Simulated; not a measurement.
Question: Cs (bcc (W type), Im-3m) is relaxed with plane-wave PAW LDA. What lattice parameters of the conventional cell result?

Answer: a = 5.759 Å.

Measured, for comparison: a (Å) 6.039 [static lattice; 0 K; as given in Gábor I. Csonka, John P. Perdew, Adrienn Ruzsinszky et al., Physical Review B (2009), arXiv:0903.4037] against 5.759. The calculation is for a static lattice.

The cell was relaxed with LDA under the symmetry of its start. The volume lies 13 % below the measured one (static lattice; 0 K; as given in Gábor I. Csonka, John P. Perdew, Adrienn Ruzsinszky et al., Physical Review B (2009), arXiv:0903.4037). Scalar-relativistic: spin–orbit coupling is off unless named, which matters more the heavier the elements.

Potentials: the earlier of the program's two PAW sets. The files were generated under PBE; for other functionals the program regenerates the frozen cores, and for LDA and PBEsol the local potential too.
